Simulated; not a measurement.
Sb2Pt:
```
Sb2Pt
1.0
    6.55309     0.00000     0.00000
    0.00000     6.55309     0.00000
    0.00000     0.00000     6.55309
Pt Sb
4 8
Direct
  0.00000   0.00000   0.00000
  0.50000   0.00000   0.50000
  0.50000   0.50000   0.00000
  0.00000   0.50000   0.50000
  0.37494   0.37494   0.37494
  0.12506   0.62506   0.87494
  0.87494   0.12506   0.62506
  0.62506   0.87494   0.12506
  0.62506   0.62506   0.62506
  0.87494   0.37494   0.12506
  0.12506   0.87494   0.37494
  0.37494   0.12506   0.87494
```

Relaxed with PBE. Special points in fractions of this cell's reciprocal vectors: Γ (0.000, 0.000, 0.000); X (0.000, 0.500, 0.000); M (0.500, 0.500, 0.000); R (0.500, 0.500, 0.500); X1 (0.500, 0.000, 0.000).

Question: List the band energies nearest the Fermi level at these points for PBE (plane waves, PAW).

Answer: In eV from the Fermi level; about four levels below and three above (degenerate sets whole), none deeper than 8.9 eV; points with the same levels are listed once.

| k | below | above |
|---|---|---|
| Γ | -0.50 -0.50 -0.50 -0.07 -0.07 -0.07 | 0.96 3.11 3.11 3.11 |
| X | -1.39 -1.39 -0.65 -0.65 | 0.74 0.74 1.41 1.41 |
| M | -0.71 -0.71 -0.71 -0.71 | 1.60 1.60 1.60 1.60 |
| R | -0.21 -0.21 -0.21 -0.21 | 2.49 2.49 2.49 2.49 |

Space group Pa-3. Symmetry was held in the PBE relaxation. The run is not spin-polarised. The measured gap is 0.11 eV (0 K or low temperature; as given in Y. Saeed, N. Singh, D. Parker et al., Journal of Applied Physics (2013), arXiv:1402.4256), which this level misses: it gives a metal, with bands reaching the Fermi level away from the points listed. Spin–orbit coupling is left out wherever it is not named.

Potentials: the later of the program's two PAW sets.
